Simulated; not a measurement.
Species: C2H6S, charge 0, singlet. C2H6S (methylsulfanylmethane, SMILES CSC).
B3LYP-D3(BJ)/def2-TZVP minimum from the program:
```
S
C 1 1.8112
H 2 1.0891 1 107.16
H 2 1.0906 3 108.89 1 -120.22
H 2 1.0906 3 108.89 4 -119.56
C 1 1.8112 2 99.32 3 -180.00
H 6 1.0891 1 107.16 2 180.00
H 6 1.0906 7 108.89 1 120.22
H 6 1.0906 7 108.89 8 119.56
```
Charge 0, spin multiplicity 1.

Total energies in hartree. UHF or UKS for unpaired electrons; spin-orbit terms are left out. Correlated methods leave the cores frozen. No relativity. For partners of very few electrons the exact lower level stands in for a higher one.

```csv
species,HF/cc-pV(T+d)Z,CCSD(T)/cc-pV(T+d)Z,HF/cc-pV(Q+d)Z,CCSD(T)/cc-pV(Q+d)Z,CCSD(T)/cc-pV(D+d)Z,CCSDT(Q)/cc-pV(D+d)Z
"1: C2H6S (methylsulfanylmethane, SMILES CSC)",-476.80438,-477.40946,-476.81330,-477.45258,-477.25546,-477.25726
2: C (triplet),-37.69157,-37.78076,-37.69331,-37.78654,-37.76038,-37.76071
3: S (triplet),-397.50938,-397.65444,-397.51264,-397.66785,-397.60412,-397.60456
4: H (doublet),-0.49981,-0.49981,-0.49995,-0.49995,-0.49928,-0.49928
```

Question: Work out the enthalpy of formation at 298 K (by atomisation, with harmonic B3LYP-D3(BJ) thermal terms and the atoms' measured values of the G2/97 table; no spin-orbit terms) in kcal/mol: take Hartree-Fock from cc-pV(Q+d)Z, extrapolate the CCSD(T) correlation energy as X^-3 (X = 3, 4), and add CCSDT(Q) - CCSD(T) in cc-pV(D+d)Z. The further terms named in the bracket sum to +1.20918 hartree. 1 hartree = 627.51 kcal/mol.

Answer: 
Species 1: correlation (64·(-0.63928) - 27·(-0.60508))/37 = -0.66424; step -0.00180; E1 = -476.81330 + (-0.66424) + (-0.00180) = -477.47934
Species 2: correlation (64·(-0.09323) - 27·(-0.08919))/37 = -0.09618; step -0.00033; E2 = -37.69331 + (-0.09618) + (-0.00033) = -37.78982
Species 3: correlation (64·(-0.15521) - 27·(-0.14506))/37 = -0.16262; step -0.00044; E3 = -397.51264 + (-0.16262) + (-0.00044) = -397.67570
Species 4: correlation (64·(0.00000) - 27·(0.00000))/37 = 0.00000; step +0.00000; E4 = -0.49995 + (0.00000) + (+0.00000) = -0.49995
+1·E1 -2·E2 -1·E3 -6·E4 +1.20918 = -0.01512 hartree = -9.5 kcal/mol. Measured: -8.9 kcal/mol, -37.2 kJ/mol (G2/97 table in ASE (Curtiss et al.)); atomic spin-orbit terms, which the calculations lack, would raise the computed values. The composite differs from it by -0.6 kcal/mol; core, relativistic and spin-orbit terms are not in it.
